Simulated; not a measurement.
With the unnamed program at the HSE06 level (PAW), CuI in the zinc blende structure (F-43m) relaxes to a = 6.094 Å. I has 4 nearest neighbours from 2.64 Å (tetrahedral); Cu has 4 nearest neighbours from 2.64 Å (tetrahedral).

It is gapped at this level: 2.60 eV (direct). The valence maximum lies at Γ and the conduction minimum at Γ.

An equation-of-state fit gives a bulk modulus of 36.7 GPa. Bader charges are I -0.38, Cu +0.38 e.

Measured, for comparison: gap (eV) 3.12 [temperature not stated; as given in arXiv:2211.14644] against 2.60 (no spin–orbit coupling); a (Å) 6.053 [temperature not stated; as given in arXiv:2305.18931] against 6.094; B₀ (GPa) 36.6 [temperature not stated; as given in Abhijith M. Gopakumar, M. K. Gupta, R. Mittal et al., Physical Chemistry Chemical Physics (2017), arXiv:1612.07068] against 36.7. The calculation is for a static lattice.

The HSE06 relaxation kept the symmetry of its start. No spin polarisation was allowed. The hybrid was solved on a coarse mesh, the path and, where they were found, the r²SCAN edge points; its band edges are the extreme levels among these. Scalar-relativistic: spin–orbit coupling is off unless named, which matters more the heavier the elements.

Potentials: the later of the program's two PAW sets.
